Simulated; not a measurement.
For zinc-blende HgSe, HSE06 (PAW) gives:

```
Property                          Value
-----------------------------  --------
lattice parameter a             6.179 Å
bulk modulus B0                50.5 GPa
band gap at the measured cell   0.00 eV
```

Task: What does Hartree–Fock (PAW) give for the same quantities?

Result: 
- lattice constant a: 6.311 Å (grows by 2.1 %)
- bulk modulus: 49.7 GPa (falls by 1.6 %)
- band gap at the measured cell: 5.64 eV (increases by 5.64 eV)

For comparison: lattice constant a 6.085 Å (measured, 293 K, no zero-point or thermal correction; as tabulated in Cardona et al. (2009), arXiv:0908.2634); bulk modulus 50 GPa (measured, temperature not stated, not corrected to a static lattice, our sources range from 48.5 to 51.6; as tabulated in Toher et al. (2017), arXiv:1611.05714).

Changes are worked out from the printed values.

Unless a cell is named, each level is at its own relaxed cell (HSE06 29.49, Hartree–Fock 31.42 Å³/atom).

Levels without +SOC leave out spin–orbit coupling, which shifts energies and cells of such heavy elements.

Spin–orbit coupling is included only where a level's name says +SOC; with heavier elements it mostly lowers gaps and can invert bands. A gap of zero means that the bands touch or overlap. Density-functional gaps are differences of (generalised) Kohn–Sham levels.

Caveats: Hartree–Fock's cell is over a tenth larger in volume than the measured one of the same phase; the method leaves out electron correlation, which usually strengthens binding. The program's density-functional and Hartree–Fock values are scalar-relativistic unless marked +SOC, with PAW data made under PBE.
